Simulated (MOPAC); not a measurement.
Input for MOPAC: AM1 on PH3 (SMILES P), a point of a bond scan (R = 3.263 Å).

```
AM1 1SCF PRECISE CHARGE=0 THREADS=1
H3P

P     -0.00103210 1     0.00010287 1     0.12823017 1
H     -1.10475835 1     2.50198799 1    -1.65235278 1
H      1.19074613 1    -0.12373938 1    -0.63150938 1
H     -0.69435148 1    -0.96568273 1    -0.64600679 1
```

It printed:

```
*******************************************************************************
 **                                                                           **
 **                              MOPAC v23.2.5                                **
 **                                                                           **
 *******************************************************************************
 ** MOPAC's Digital Object Identifier: https://doi.org/10.5281/zenodo.6511958 **
 **                                                                           **
 ** Please cite the open-source release paper for use of this MOPAC version:  **
 ** J. E. Moussa and J. J. P. Stewart (2026)                                  **
 ** MOPAC: An open-source semiempirical molecular orbital program             **
 ** J. Open Source Softw., 11(119), 8025, https://doi.org/10.21105/joss.08025 **
 *******************************************************************************

                              AM1 CALCULATION RESULTS

 *******************************************************************************
 *  AM1        - The AM1 Hamiltonian to be used
 *
 *
 *
 *                 CHARGE ON SYSTEM = 0
 *
 *
 *
 *  PRECISE    - TIGHTER CRITERIA TO BE USED
 *  1SCF       - DO 1 SCF AND THEN STOP
 *  THREADS=1  - MULTI-THREADING NOT USED
 *  T=         - A TIME OF 172800.0 SECONDS REQUESTED
 *  DUMP=N     - RESTART FILE WRITTEN EVERY 7200.0 SECONDS REQUESTED
 *******************************************************************************
AM1 1SCF PRECISE CHARGE=0 THREADS=1
 H3P

   ATOM   CHEMICAL          X               Y               Z
  NUMBER   SYMBOL      (ANGSTROMS)     (ANGSTROMS)     (ANGSTROMS)

     1       P         -0.00103210  *   0.00010287  *   0.12823017  *
     2       H         -1.10475835  *   2.50198799  *  -1.65235278  *
     3       H          1.19074613  *  -0.12373938  *  -0.63150938  *
     4       H         -0.69435148  *  -0.96568273  *  -0.64600679  *



          CARTESIAN COORDINATES

    NO.       ATOM           X           Y           Z

     1         P         -0.0010      0.0001      0.1282
     2         H         -1.1048      2.5020     -1.6524
     3         H          1.1907     -0.1237     -0.6315
     4         H         -0.6944     -0.9657     -0.6460

  H: (AM1): M.J.S. DEWAR ET AL, J. AM. CHEM. SOC. 107 3902-3909 (1985)
  P: (AM1): M.J.S.DEWAR, JIE, C, THEOCHEM, 187, 1 (1989)

           Empirical Formula: H3 P  =     4 atoms



      MOLECULAR POINT GROUP   :   Cs


      RHF CALCULATION, NO. OF DOUBLY OCCUPIED LEVELS = 4


 -------------------------------------------------------------------------------
 AM1 1SCF PRECISE CHARGE=0 THREADS=1
 H3P



     1SCF WAS SPECIFIED, SO BFGS WAS NOT USED
     SCF FIELD WAS ACHIEVED


                              AM1 CALCULATION
                                                       MOPAC v23.2.5 Linux




          FINAL HEAT OF FORMATION =        148.39622 KCAL/MOL =     620.88980 KJ/MOL


          COSMO AREA              =         76.52 SQUARE ANGSTROMS
          COSMO VOLUME            =         53.52 CUBIC ANGSTROMS

          IONIZATION POTENTIAL    =          7.887188 EV
          HOMO LUMO ENERGIES (EV) =         -7.887 -3.191
          NO. OF FILLED LEVELS    =          4
          MOLECULAR WEIGHT        =         33.9975         POINT GROUP:  Cs

          MOLECULAR DIMENSIONS (Angstroms)

            Atom       Atom       Distance
            H     3    H     2     3.63399
            H     4    H     2     1.97957
            P     1    H     4     0.90812


          SCF CALCULATIONS        =          1





   ATOM   CHEMICAL          X               Y               Z
  NUMBER   SYMBOL      (ANGSTROMS)     (ANGSTROMS)     (ANGSTROMS)

     1       P         -0.00103210  *   0.00010287  *   0.12823017  *
     2       H         -1.10475835  *   2.50198799  *  -1.65235278  *
     3       H          1.19074613  *  -0.12373938  *  -0.63150938  *
     4       H         -0.69435148  *  -0.96568273  *  -0.64600679  *

                             CARTESIAN COORDINATES

   1    P       -0.001032100     0.000102870     0.128230170
   2    H       -1.104758350     2.501987990    -1.652352780
   3    H        1.190746130    -0.123739380    -0.631509380
   4    H       -0.694351480    -0.965682730    -0.646006790


           Empirical Formula: H3 P  =     4 atoms



      MOLECULAR POINT GROUP   :   Cs


                  EIGENVALUES
 -19.49816 -12.38749 -10.76429  -7.88719  -3.19116   1.67907   1.98416


              NET ATOMIC CHARGES AND DIPOLE CONTRIBUTIONS

  ATOM NO.   TYPE          CHARGE      No. of ELECS.   s-Pop       p-Pop
    1          P          -0.225030        5.2250     1.87571     3.34933
    2          H           0.129205        0.8708     0.87080
    3          H           0.047913        0.9521     0.95209
    4          H           0.047913        0.9521     0.95209
 DIPOLE           X         Y         Z       TOTAL
 POINT-CHG.    -0.570     1.302    -1.458     2.036
 HYBRID         0.369    -0.801    -1.463     1.708
 SUM           -0.201     0.501    -2.921     2.970


          ATOMIC ORBITAL ELECTRON POPULATIONS

     Atom    s        px        py        pz
    1  P   1.87571   1.06659   1.09724   1.18550
    2  H   0.87080
    3  H   0.95209
    4  H   0.95209

 **********************
 *                    *
 * JOB ENDED NORMALLY *
 *                    *
 **********************




 == MOPAC DONE ==
```

The run finished.

Cost: around 0.06 core-seconds (rough).
